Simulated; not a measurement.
**BC+ (singlet): correlated methods under varied settings at distance B1–C2 = 2.071 Å**

Aim: run BC+ (singlet) at one geometry under a spread of methods and options, and see what each costs and gives.

Computed with an electronic-structure code, Gaussian basis. Level: the settings change from run to run.

18 further runs of the same task are left out: 1 for a known fault of the program, 1 for a mislabelled method, 14 that didn't finish, 2 set aside as unsound or not needed.

## 1. What is computed

The geometry derives from a PBE0/def2-TZVP stationary point (not a proven minimum). One bond is set to the value named and the two fragments are kept rigid.

2 atoms, charge 1, spin multiplicity 1.

Atoms are counted from 1 here; the program's logs count them from 0.

No contacts short enough for the rule that draws bonds.

## 2. HF/def2-SVPD

in.yaml

```yaml
crystal:
  periodic: [false, false, false]
  atoms:
    - {symbol: B, position_ang: [0.000000, 0.000000, 0.000000]}
    - {symbol: C, position_ang: [0.000000, 0.000000, 2.071000]}
basis:
  gaussian: {orbitals: def2-SVPD}
total_charge: 1
magnetization: {spin_polarized: false}
hamiltonian: {xc: hf}
output: {orbitals: {seedname: orbitals}}
```

Started as:

```sh
$ dft run in.yaml --threads 1 --pin off --events-out ev --progress --plain --max-ram 2393MiB
```

What it wrote:

```text
Functional definition: HF
  name "HF"
  cite "Fock, Z. Phys. 61, 126 (1930) doi:10.1007/BF01340294"
  parent pbe
  exchange = exact_x
  correlation = 0
429 factors; their error is unknown
mean field evaluation 1: about -1679.1486 eV, gradient 1.6e1 eV
mean field evaluation 2: about -1680.0505 eV, gradient 1.0e1 eV
mean field evaluation 4: about -1680.5709 eV, gradient 7.7e-1 eV
mean field evaluation 8: about -1680.5911 eV, gradient 3.8e-4 eV
mean field evaluation 16: about -1681.8828 eV, gradient 3.0e0 eV
mean field evaluation 32: about -1680.4622 eV, gradient 5.1e0 eV
mean field evaluation 64: about -1680.5270 eV, gradient 1.6e0 eV
mean field -1681.92664629 eV, -61.8096642004 hartree, gradient 5.6e-6 eV, S^2 0.000000; 2 other end points of the search recorded, 0 dependent functions left out
reference -1681.92664629 eV, -61.8096642004 hartree; 5, 5 occupied and 35, 35 virtual orbitals, 429 factors
Total energy: -1681.92664629 eV, -61.8096642004 hartree
```

Wall time 0.12 s (1 thread of Arm Neoverse V2, shared host).

## 3. MP2 on RHF/6-31G

in.yaml

```yaml
crystal:
  periodic: [false, false, false]
  atoms:
    - {symbol: B, position_ang: [0.000000, 0.000000, 0.000000]}
    - {symbol: C, position_ang: [0.000000, 0.000000, 2.071000]}
basis:
  gaussian: {orbitals: 6-31G, point_charges: [{charge: -0.50, position_ang: [2.664, 0.314, 0.537]}]}
total_charge: 1
magnetization: {spin_polarized: false}
correlation: {method: mp2, electrons: outside_noble_gas}
```

Same command.

What it wrote, shortened:

```text
Functional definition: HF
  name "HF"
  cite "Fock, Z. Phys. 61, 126 (1930) doi:10.1007/BF01340294"
  parent pbe
[...]
253 factors; integrals over basis functions are off by at most 1.6e-4 eV
[...]
mean field -1686.10586251 eV, -61.9632475637 hartree, gradient 7.2e-7 eV, S^2 0.000000; 9 other end points of the search recorded, 0 dependent functions left out; unrestricted orbitals would lower it
[...]
unrestricted determinant -1687.61615811 eV, -62.0187499032 hartree, S^2 1.1096
2 core orbitals not correlated: weight in the atoms' cores, before any rotation towards them, 1.000 or more for the frozen orbitals, at most 0.000 for the correlated occupied ones
reference -1686.10586251 eV, -61.9632475637 hartree; 3, 3 occupied and 13, 13 virtual orbitals, 253 factors
second order -2.03017458 eV of doubles, -0.00000000 eV of singles
Total energy: -1688.13603710 eV, -62.0378551036 hartree
```

Wall time 0.15 s (1 thread of Arm Neoverse V2, shared host).

## 4. BCCD/cc-pVDZ

in.yaml

```yaml
crystal:
  periodic: [false, false, false]
  atoms:
    - {symbol: B, position_ang: [0.000000, 0.000000, 0.000000]}
    - {symbol: C, position_ang: [0.000000, 0.000000, 2.071000]}
basis:
  gaussian: {orbitals: cc-pVDZ, fitting: {mean_field: def2-universal-jkfit}, point_charges: [{charge: 1.00, position_ang: [4.815, -0.998, 0.071]}]}
total_charge: 1
magnetization: {spin_polarized: true, initial_magnetization: 0}
hamiltonian: {xc: {name: B3LYP}}
correlation: {method: bccd, electrons: outside_noble_gas, diis_vectors: 4}
scf: {omitted_lower_state_checks: [cluster_reference]}
output: {forces: true}
```

Launched as before.

What it wrote, shortened:

```text
Functional definition: B3LYP
  name "B3LYP"
  cite "Stephens, Devlin, Chabalowski & Frisch, J. Phys. Chem. 98, 11623 (1994) doi:10.1021/j100096a001"
  cite "Becke, Phys. Rev. A 38, 3098 (1988) doi:10.1103/PhysRevA.38.3098"
  cite "Lee, Yang & Parr, Phys. Rev. B 37, 785 (1988) doi:10.1103/PhysRevB.37.785"
  cite "Vosko, Wilk & Nusair, Can. J. Phys. 58, 1200 (1980) doi:10.1139/p80-159"
[...]
150 factors; integrals over basis functions are off by at most 4.1e-2 eV
[...]
mean field -1690.93962759 eV, -62.1408851537 hartree, gradient 1.6e-7 eV, S^2 1.024798; 11 other end points of the search recorded, 0 dependent functions left out
2 core orbitals not correlated: weight in the atoms' cores, before any rotation towards them, 1.000 or more for the frozen orbitals, at most 0.000 for the correlated occupied ones
reference -1682.18333923 eV, -61.8190974918 hartree; 3, 3 occupied and 23, 23 virtual orbitals, 150 factors
second order -2.79451632 eV of doubles, -0.22394131 eV of singles
cycle   1  -3.58548881 eV  change   -5.6e-1 eV  update   8.1e-2
[...]
cycle  20  -4.11365801 eV  change   -9.5e-9 eV  update   2.5e-8
WARN: the results are in doubt because among natural orbitals full CI differs from the method by +0.588 eV
[...]
Total energy: -1686.29699724 eV, -61.9702716353 hartree
Atom 0 at     0.000000     0.000000     0.000000 Å, force    -0.358983     0.074406     0.845229 eV/Å
Atom 1 at     0.000000     0.000000     2.071000 Å, force    -0.152665     0.031643    -0.787110 eV/Å
Dipole moment:    -0.090389     0.018735    -0.352301 e Å
In doubt: among natural orbitals full CI differs from the method by +0.588 eV
Checks for a lower state left out: cluster_reference
```

Wall time 3.5 s (1 thread of Arm Neoverse V2, shared host).

From the report: ⟨S²⟩ of the determinant 1.025 (pure singlet: 0.00); correlation -4.1137 eV; largest double amplitude 0.13. The determinant is far from a pure spin state, so its energy mixes those of several spin states (harmless only where they are near-degenerate, as at dissociation). Mind the lines of doubt at the end of the log.

## 5. CASSCF(2,8)/cc-pVDZ

in.yaml

```yaml
crystal:
  periodic: [false, false, false]
  atoms:
    - {symbol: B, position_ang: [0.000000, 0.000000, 0.000000]}
    - {symbol: C, position_ang: [0.000000, 0.000000, 2.071000]}
basis:
  gaussian: {orbitals: cc-pVDZ, fitting: {mean_field: def2-universal-jkfit}}
total_charge: 1
correlation: {active_space: {window: {electrons: 2, orbitals: 8}}}
```

Launched as before.

What it wrote:

```text
Functional definition: HF
  name "HF"
  cite "Fock, Z. Phys. 61, 126 (1930) doi:10.1007/BF01340294"
  parent pbe
  exchange = exact_x
  correlation = 0
150 factors; integrals over basis functions are off by at most 4.1e-2 eV
mean field evaluation 1: about -1681.2550 eV, gradient 1.5e1 eV
mean field evaluation 2: about -1682.1484 eV, gradient 9.0e0 eV
mean field evaluation 4: about -1682.5597 eV, gradient 7.0e-1 eV
mean field evaluation 8: about -1682.7174 eV, gradient 1.3e0 eV
mean field evaluation 16: about -1679.0176 eV, gradient 2.0e1 eV
mean field evaluation 32: about -1683.1963 eV, gradient 5.8e0 eV
mean field -1683.87678908 eV, -61.8813306258 hartree, gradient 1.6e-6 eV, S^2 0.000000; 8 other end points of the search recorded, 0 dependent functions left out
reference -1683.87678908 eV, -61.8813306258 hartree; 5, 5 occupied and 23, 23 virtual orbitals, 150 factors
state -1685.35772766 eV, -61.9357541152 hartree
Total energy: -1685.35772766 eV, -61.9357541152 hartree
```

Wall time 1.5 s (1 thread of Arm Neoverse V2, shared host).

From the report: 64 determinants; active occupations 1.83, 0.08, 0.08, 0.02, 0.00, 0.00, 0.00, 0.00.

## 6. MRCISD+Q(2,2)/cc-pVDZ

in.yaml

```yaml
crystal:
  periodic: [false, false, false]
  atoms:
    - {symbol: B, position_ang: [0.000000, 0.000000, 0.000000]}
    - {symbol: C, position_ang: [0.000000, 0.000000, 2.071000]}
basis:
  gaussian: {orbitals: cc-pVDZ}
total_charge: 1
correlation: {method: fic_mrcisd_q, electrons: outside_noble_gas, active_space: {window: {electrons: 2, orbitals: 2}}}
accuracy: high
scf: {lower_state_search: full}
```

Launched as before.

What it wrote, shortened:

```text
Functional definition: HF
  name "HF"
  cite "Fock, Z. Phys. 61, 126 (1930) doi:10.1007/BF01340294"
  parent pbe
[...]
534 factors; integrals over basis functions are off by at most 3.0e-9 eV
[...]
mean field -1683.87666470 eV, -61.8813260552 hartree, gradient 5.0e-9 eV, S^2 0.000000; 8 other end points of the search recorded, 0 dependent functions left out; unrestricted orbitals would lower it
reference -1683.87666470 eV, -61.8813260552 hartree; 5, 5 occupied and 23, 23 virtual orbitals, 534 factors
state -1684.60720076 eV, -61.9081727602 hartree
contracted CI cycle   1: correlation 0.00000000 eV, 0.0000000000 hartree, residual 1.26e1 eV
contracted CI cycle   2: correlation -3.42992815 eV, -0.1260475347 hartree, residual 2.94e0 eV
contracted CI cycle   3: correlation -3.66677109 eV, -0.1347513521 hartree, residual 1.34e0 eV
[...]
contracted CI cycle  20: correlation -3.56583083 eV, -0.1310418659 hartree, residual 9.88e-5 eV
contracted CI cycle  21: correlation -3.56583083 eV, -0.1310418659 hartree, residual 4.67e-5 eV
contracted CI cycle  22: correlation -3.56583083 eV, -0.1310418659 hartree, residual 2.16e-5 eV
contracted CI cycle  23: correlation -3.56583083 eV, -0.1310418659 hartree, residual 1.05e-5 eV
contracted CI cycle  24: correlation -3.56583083 eV, -0.1310418659 hartree, residual 5.46e-6 eV
contracted CI cycle  25: correlation -3.56583083 eV, -0.1310418659 hartree, residual 2.63e-6 eV
contracted CI cycle  26: correlation -3.56583083 eV, -0.1310418659 hartree, residual 1.08e-6 eV
state -1684.57376482 eV, -61.9069440122 hartree; corrected -1688.58879658 eV, -62.0544937077 hartree
state -1684.60720076 eV, -61.9081727602 hartree; corrected -1688.85696075 eV, -62.0643485594 hartree
[...]
the orbitals are reached from a further start. From the first start the search ends at -1684.50995243 eV, -61.9045989499 hartree
Total energy: -1688.85696075 eV, -62.0643485594 hartree
```

Wall time 1.3 s (1 thread of Arm Neoverse V2, shared host).

From the report: 4 determinants; active occupations 1.46, 0.54.

## 7. MRCISD+Q(6,6)/cc-pVDZ

in.yaml

```yaml
crystal:
  periodic: [false, false, false]
  atoms:
    - {symbol: B, position_ang: [0.000000, 0.000000, 0.000000]}
    - {symbol: C, position_ang: [0.000000, 0.000000, 2.071000]}
basis:
  gaussian: {orbitals: cc-pVDZ}
total_charge: 1
correlation: {method: fic_mrcisd_q, electrons: valence, active_space: {window: {electrons: 6, orbitals: 6}, states: [{multiplicity: 1, weights: [0.5, 1, 1]}]}}
scf: {lower_state_search: light}
```

Same command.

What it wrote:

```text
Functional definition: HF
  name "HF"
  cite "Fock, Z. Phys. 61, 126 (1930) doi:10.1007/BF01340294"
  parent pbe
  exchange = exact_x
  correlation = 0
493 factors; integrals over basis functions are off by at most 1.9e-7 eV
mean field evaluation 1: about -1681.2547 eV, gradient 1.5e1 eV
mean field evaluation 2: about -1681.2553 eV, gradient 1.5e1 eV
mean field evaluation 4: about -1682.5219 eV, gradient 1.6e0 eV
mean field evaluation 8: about -1682.5712 eV, gradient 4.7e-3 eV
mean field evaluation 16: about -1683.8748 eV, gradient 1.6e-1 eV
mean field evaluation 32: about -1670.2610 eV, gradient 1.9e1 eV
mean field evaluation 64: about -1683.8773 eV, gradient 2.2e-1 eV
mean field -1683.87666468 eV, -61.8813260544 hartree, gradient 7.0e-7 eV, S^2 0.000000; 8 other end points of the search recorded, 0 dependent functions left out; unrestricted orbitals would lower it
reference -1683.87666468 eV, -61.8813260544 hartree; 5, 5 occupied and 23, 23 virtual orbitals, 493 factors
state -1685.92592527 eV, -61.9566349921 hartree
state -1685.92592527 eV, -61.9566349920 hartree
state -1685.45929595 eV, -61.9394866807 hartree
contracted CI cycle   1: correlation 0.00000000 eV, 0.0000000000 hartree, residual 1.12e1 eV
contracted CI cycle   2: correlation -2.47101600 eV, -0.0908081632 hartree, residual 2.73e0 eV
contracted CI cycle   3: correlation -2.65792869 eV, -0.0976770776 hartree, residual 1.11e0 eV
contracted CI cycle   4: correlation -2.68926009 eV, -0.0988284853 hartree, residual 4.21e-1 eV
contracted CI cycle   5: correlation -2.69274068 eV, -0.0989563949 hartree, residual 1.31e-1 eV
contracted CI cycle   6: correlation -2.69314589 eV, -0.0989712860 hartree, residual 4.93e-2 eV
contracted CI cycle   7: correlation -2.69320665 eV, -0.0989735190 hartree, residual 1.89e-2 eV
contracted CI cycle   8: correlation -2.69321483 eV, -0.0989738194 hartree, residual 6.50e-3 eV
contracted CI cycle   9: correlation -2.69321575 eV, -0.0989738532 hartree, residual 2.20e-3 eV
contracted CI cycle  10: correlation -2.69321586 eV, -0.0989738574 hartree, residual 8.75e-4 eV
contracted CI cycle  11: correlation -2.69321588 eV, -0.0989738581 hartree, residual 3.31e-4 eV
contracted CI cycle   1: correlation 0.00000000 eV, 0.0000000000 hartree, residual 1.12e1 eV
contracted CI cycle   2: correlation -2.47101600 eV, -0.0908081632 hartree, residual 2.73e0 eV
contracted CI cycle   3: correlation -2.65792869 eV, -0.0976770776 hartree, residual 1.11e0 eV
contracted CI cycle   4: correlation -2.68926009 eV, -0.0988284853 hartree, residual 4.21e-1 eV
contracted CI cycle   5: correlation -2.69274068 eV, -0.0989563949 hartree, residual 1.31e-1 eV
contracted CI cycle   6: correlation -2.69314589 eV, -0.0989712860 hartree, residual 4.93e-2 eV
contracted CI cycle   7: correlation -2.69320666 eV, -0.0989735191 hartree, residual 1.89e-2 eV
contracted CI cycle   8: correlation -2.69321483 eV, -0.0989738195 hartree, residual 6.50e-3 eV
contracted CI cycle   9: correlation -2.69321575 eV, -0.0989738532 hartree, residual 2.20e-3 eV
contracted CI cycle  10: correlation -2.69321586 eV, -0.0989738574 hartree, residual 8.75e-4 eV
contracted CI cycle  11: correlation -2.69321588 eV, -0.0989738581 hartree, residual 3.31e-4 eV
state -1685.92592527 eV, -61.9566349921 hartree; corrected -1688.85324721 eV, -62.0642120893 hartree
state -1685.92592527 eV, -61.9566349920 hartree; corrected -1688.85324721 eV, -62.0642120893 hartree
contracted CI cycle   1: correlation 0.00000000 eV, 0.0000000000 hartree, residual 1.13e1 eV
contracted CI cycle   2: correlation -2.57537440 eV, -0.0946432634 hartree, residual 3.08e0 eV
contracted CI cycle   3: correlation -2.83676224 eV, -0.1042490893 hartree, residual 1.54e0 eV
contracted CI cycle   4: correlation -2.90132242 eV, -0.1066216324 hartree, residual 5.40e-1 eV
contracted CI cycle   5: correlation -2.90794566 eV, -0.1068650319 hartree, residual 1.97e-1 eV
contracted CI cycle   6: correlation -2.90908565 eV, -0.1069069259 hartree, residual 9.24e-2 eV
contracted CI cycle   7: correlation -2.90933292 eV, -0.1069160129 hartree, residual 4.06e-2 eV
contracted CI cycle   8: correlation -2.90938113 eV, -0.1069177847 hartree, residual 1.86e-2 eV
contracted CI cycle   9: correlation -2.90939267 eV, -0.1069182087 hartree, residual 1.01e-2 eV
contracted CI cycle  10: correlation -2.90939558 eV, -0.1069183156 hartree, residual 4.45e-3 eV
contracted CI cycle  11: correlation -2.90939598 eV, -0.1069183303 hartree, residual 1.50e-3 eV
contracted CI cycle  12: correlation -2.90939603 eV, -0.1069183319 hartree, residual 4.09e-4 eV
state -1685.45929595 eV, -61.9394866807 hartree; corrected -1688.65860003 eV, -62.0570589373 hartree
state -1685.87118873 eV, -61.9546234614 hartree
state -1685.69379963 eV, -61.9481045323 hartree
state -1685.32866901 eV, -61.9346862295 hartree
contracted CI cycle   1: correlation 0.00000000 eV, 0.0000000000 hartree, residual 1.14e1 eV
contracted CI cycle   2: correlation -2.52206371 eV, -0.0926841319 hartree, residual 2.93e0 eV
contracted CI cycle   3: correlation -2.73806112 eV, -0.1006218904 hartree, residual 1.27e0 eV
contracted CI cycle   4: correlation -2.77917630 eV, -0.1021328453 hartree, residual 4.53e-1 eV
contracted CI cycle   5: correlation -2.78344338 eV, -0.1022896574 hartree, residual 1.53e-1 eV
contracted CI cycle   6: correlation -2.78400558 eV, -0.1023103182 hartree, residual 6.67e-2 eV
contracted CI cycle   7: correlation -2.78412235 eV, -0.1023146092 hartree, residual 2.97e-2 eV
contracted CI cycle   8: correlation -2.78414432 eV, -0.1023154166 hartree, residual 1.30e-2 eV
contracted CI cycle   9: correlation -2.78414946 eV, -0.1023156056 hartree, residual 7.27e-3 eV
contracted CI cycle  10: correlation -2.78415106 eV, -0.1023156643 hartree, residual 3.71e-3 eV
contracted CI cycle  11: correlation -2.78415144 eV, -0.1023156782 hartree, residual 1.85e-3 eV
contracted CI cycle  12: correlation -2.78415153 eV, -0.1023156815 hartree, residual 8.59e-4 eV
state -1685.87118873 eV, -61.9546234614 hartree; corrected -1688.87119376 eV, -62.0648716127 hartree
contracted CI cycle   1: correlation 0.00000000 eV, 0.0000000000 hartree, residual 1.12e1 eV
contracted CI cycle   2: correlation -2.39963318 eV, -0.0881848928 hartree, residual 2.93e0 eV
contracted CI cycle   3: correlation -2.62829927 eV, -0.0965882168 hartree, residual 1.37e0 eV
contracted CI cycle   4: correlation -2.67733634 eV, -0.0983902959 hartree, residual 4.99e-1 eV
contracted CI cycle   5: correlation -2.68337361 eV, -0.0986121613 hartree, residual 2.18e-1 eV
contracted CI cycle   6: correlation -2.68506286 eV, -0.0986742403 hartree, residual 1.62e-1 eV
contracted CI cycle   7: correlation -2.68604408 eV, -0.0987102992 hartree, residual 1.27e-1 eV
contracted CI cycle   8: correlation -2.68667269 eV, -0.0987334004 hartree, residual 1.04e-1 eV
contracted CI cycle   9: correlation -2.68708349 eV, -0.0987484970 hartree, residual 7.62e-2 eV
contracted CI cycle  10: correlation -2.68723903 eV, -0.0987542129 hartree, residual 3.76e-2 eV
contracted CI cycle  11: correlation -2.68727734 eV, -0.0987556207 hartree, residual 1.97e-2 eV
contracted CI cycle  12: correlation -2.68729147 eV, -0.0987561400 hartree, residual 1.36e-2 eV
contracted CI cycle  13: correlation -2.68729854 eV, -0.0987563998 hartree, residual 9.22e-3 eV
contracted CI cycle  14: correlation -2.68730095 eV, -0.0987564883 hartree, residual 4.33e-3 eV
contracted CI cycle  15: correlation -2.68730144 eV, -0.0987565064 hartree, residual 2.11e-3 eV
contracted CI cycle  16: correlation -2.68730156 eV, -0.0987565109 hartree, residual 1.03e-3 eV
state -1685.69379963 eV, -61.9481045323 hartree; corrected -1688.60151424 eV, -62.0549610732 hartree
contracted CI cycle   1: correlation 0.00000000 eV, 0.0000000000 hartree, residual 1.08e1 eV
contracted CI cycle   2: correlation -2.24394690 eV, -0.0824635277 hartree, residual 2.73e0 eV
contracted CI cycle   3: correlation -2.43738056 eV, -0.0895720835 hartree, residual 1.23e0 eV
contracted CI cycle   4: correlation -2.48001667 eV, -0.0911389316 hartree, residual 5.47e-1 eV
contracted CI cycle   5: correlation -2.48981532 eV, -0.0914990253 hartree, residual 3.71e-1 eV
contracted CI cycle   6: correlation -2.49824166 eV, -0.0918086878 hartree, residual 4.22e-1 eV
contracted CI cycle   7: correlation -2.50631307 eV, -0.0921053063 hartree, residual 3.13e-1 eV
contracted CI cycle   8: correlation -2.50979677 eV, -0.0922333300 hartree, residual 2.07e-1 eV
contracted CI cycle   9: correlation -2.51137937 eV, -0.0922914896 hartree, residual 1.42e-1 eV
contracted CI cycle  10: correlation -2.51208108 eV, -0.0923172769 hartree, residual 9.88e-2 eV
contracted CI cycle  11: correlation -2.51243921 eV, -0.0923304381 hartree, residual 7.49e-2 eV
contracted CI cycle  12: correlation -2.51260633 eV, -0.0923365797 hartree, residual 4.63e-2 eV
contracted CI cycle  13: correlation -2.51266292 eV, -0.0923386592 hartree, residual 2.28e-2 eV
contracted CI cycle  14: correlation -2.51267487 eV, -0.0923390985 hartree, residual 8.45e-3 eV
contracted CI cycle  15: correlation -2.51267656 eV, -0.0923391604 hartree, residual 3.47e-3 eV
contracted CI cycle  16: correlation -2.51267691 eV, -0.0923391732 hartree, residual 1.79e-3 eV
contracted CI cycle  17: correlation -2.51267700 eV, -0.0923391765 hartree, residual 8.51e-4 eV
state -1685.32866901 eV, -61.9346862295 hartree; corrected -1688.08612358 eV, -62.0360208156 hartree
state -1685.92592527 eV, -61.9566349921 hartree; corrected -1688.85324721 eV, -62.0642120893 hartree
state -1685.92592527 eV, -61.9566349920 hartree; corrected -1688.85324721 eV, -62.0642120893 hartree
state -1685.45929595 eV, -61.9394866807 hartree; corrected -1688.65860003 eV, -62.0570589373 hartree
1 active orbitals were swapped for others, from the solution at -1685.58276113 eV, -61.9440239424 hartree to that at -1685.73866840 eV, -61.9497534292 hartree; typed "places" are swapped only where nearly empty or full, and so, without "given_window_search", are "orbital_numbers", "shells" and a window whose orbitals a file names under [Active]
an earlier search ended where averaged states of different weights were degenerate, so these states were given the mean of their weights and the orbitals were optimised with it
Total energy: -1688.77538834 eV, -62.0613508285 hartree
```

Wall time 4 s (1 thread of Arm Neoverse V2, shared host).

From the report: 96 determinants; active occupations (of the averaged states) 1.97, 1.92, 1.33, 0.34, 0.34, 0.09.

[end of part 1 of 2]
